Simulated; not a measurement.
Te$_{2}$Pt in space group P-3m1 (No. 164; Te on 2d, Pt on 1a) is relaxed with PBE in a plane-wave PAW code. What lattice parameters of the conventional cell result?

a = 4.088 Å, c = 5.394 Å.

Give the free coordinates with the occupied sites.

In one choice of origin and axes:

```
atom  site  symmetry       x       y       z
----  ----  --------  ------  ------  ------
Te      2d       3m.  0.3333  0.6667  0.2526
Pt      1a      -3m.  0.0000  0.0000  0.0000
```

Is it a metal or does it have a gap at this level?

No gap at this level.

Measured, for comparison: a (Å) 4.026 [temperature not stated; as given in arXiv:2312.15371] against 4.088; c (Å) 5.221 [temperature not stated; as given in arXiv:2312.15371] against 5.394. The calculation is for a static lattice.

The PBE relaxation kept the symmetry of its start. The run is not spin-polarised. A crystal of weakly bound layers computed without a dispersion correction: the cell and the soft elastic constants depend strongly on that. Scalar-relativistic: spin–orbit coupling is off unless named, which matters more the heavier the elements.

Potentials: the earlier of the program's two PAW sets.
